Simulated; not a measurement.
System: rock-salt LiBr. Method: r²SCAN (plane waves, PAW).

Settings: plane-wave cutoff 560 eV, 10×10×10 k mesh, Fermi–Dirac smearing 0.01 eV, scalar-relativistic PAW data made under PBE.

Response to compression and expansion:

```csv
V (Å³/atom),P (GPa),direct gap at Γ (eV)
19.336,1.98,6.197
19.748,1.25,6.084
20.159,0.59,5.977
20.570,0.00,5.876
20.982,-0.53,5.781
21.393,-1.00,5.690
21.805,-1.43,5.604
```

A straight line through the gaps at Γ against ln V gives a volume deformation potential dE_g(Γ)/d ln V of -4.9 eV: the gap at Γ widens under compression.

Measured, for comparison: band gap 7.6 eV (temperature not stated, no zero-point or thermal correction; as tabulated in Abedi et al. (2022), arXiv:2211.14644).

Spin–orbit coupling is not included.
